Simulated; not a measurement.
System: rock-salt SnTe (cubic form, which distorts at low temperature). Method: LDA (plane waves, PAW).

Numerical settings: plane-wave cutoff 520 eV, 10×10×10 k mesh, Fermi–Dirac smearing 0.01 eV, scalar-relativistic PAW data made under PBE.

Pressure at four volumes; x = ln(V/30.299 Å³). One pressure is withheld.

```tsv
V (Å³/atom)	x	P (GPa)
28.481	-0.0619	3.60
30.299	0.0000	0.00
31.511	0.0392	-1.82
32.117	0.0583	?
```

Task: Pass a parabola P(x) through the three rows shown, estimate the bulk modulus and its pressure derivative near zero pressure, and predict the withheld pressure.

Result: Slopes between the rows: (0.00 − (3.60))/(0.0000 − (-0.0619)) = -58.16 and (-1.82 − (0.00))/(0.0392 − (0.0000)) = -46.43 GPa. Their difference over the span 0.1011 is c = 11.73/0.1011 = 116.0 GPa, so P(x) = 3.60 + (-58.16)(x − (-0.0619)) + 116.0 (x − (-0.0619))(x − (0.0000)). At the middle row B = −dP/dx = −[-58.16 + 116.0 × 0.0619] = 51.0 GPa, and B′ = dB/dP = 2c/B = 4.5. At x = 0.0583 the parabola gives -2.58 GPa; the run gives -2.58 GPa. The Birch–Murnaghan fit to the energies at all volumes has B0 = 50.6 GPa and B′ = 4.5.

Measured, for comparison: bulk modulus 37.8 GPa (temperature not stated, no zero-point or thermal correction; as tabulated in Toher et al. (2017), arXiv:1611.05714). Computed (rounded) less measured: bulk modulus +34 %.

Note: symmetry holds this phase in the static calculation, where it need not be a minimum; the gap of the solid is closed in this run; this level leaves the solid without a gap, although one is measured.

Spin–orbit coupling is not included; it can open a gap where bands touch, and shift volumes and moduli.
